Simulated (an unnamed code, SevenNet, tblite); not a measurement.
How well does each level of theory give the elastic constant C44 of zinc-blende BP?

Reference value: 160 GPa (measured, temperature not stated, not corrected to a static lattice, sources range from 160 to 190; as tabulated in Råsander and Moram (2015), arXiv:1505.02379).

| level (code) | value (GPa) | cell (Å³/atom) |
|---|---|---|
| GFN1-xTB (tblite) | 159 | 11.96 |
| GFN2-xTB (tblite) | 153 | 11.90 |
| SevenNet-l3i5 (SevenNet) | ___ | 11.74 |
| LDA (unnamed code) | ___ | 11.32 |
| PBE (unnamed code) | 185 | 11.76 |
| PBEsol (unnamed code) | ___ | 11.54 |
| r²SCAN (unnamed code) | 197 | 11.67 |
| HSE06 (unnamed code) | 199 | 11.57 |
| PBE0 (unnamed code) | 200 | 11.57 |

### Question
What belongs in the gaps?

### Answer

- SevenNet-l3i5 (SevenNet), value (GPa): 68.6
- LDA (unnamed code), value (GPa): 194
- PBEsol (unnamed code), value (GPa): 188

Differences against the reference: GFN1-xTB -0.6 %, GFN2-xTB -4.4 %, SevenNet-l3i5 -57 %, LDA +21 %, PBE +15.6 %, PBEsol +17.5 %, r²SCAN +23 %, HSE06 +24 %, PBE0 +25 %.

The reference's temperature isn't stated, so close values are not ranked against it. Off by more than 47 % (a bound picked here): SevenNet-l3i5 (-57 %).

The measured value isn't corrected to a static lattice, so vibrations enter the comparison. A static lattice is as a rule stiffer than a warm one, by over a tenth in soft solids.  GFN1-xTB, GFN2-xTB: the method was fitted mainly to molecules. GFN1-xTB, GFN2-xTB: the run uses a supercell at the zone centre in place of a k mesh. Each level is taken at its own relaxed cell. Cutoffs and k meshes differ between the levels. The unnamed code's density-functional and Hartree–Fock values are scalar-relativistic unless marked +SOC, with PAW data made under PBE.

Machine-learned potentials (SevenNet-l3i5) are trained on DFT data, which may include these solids.

Differences are worked out from the printed values.
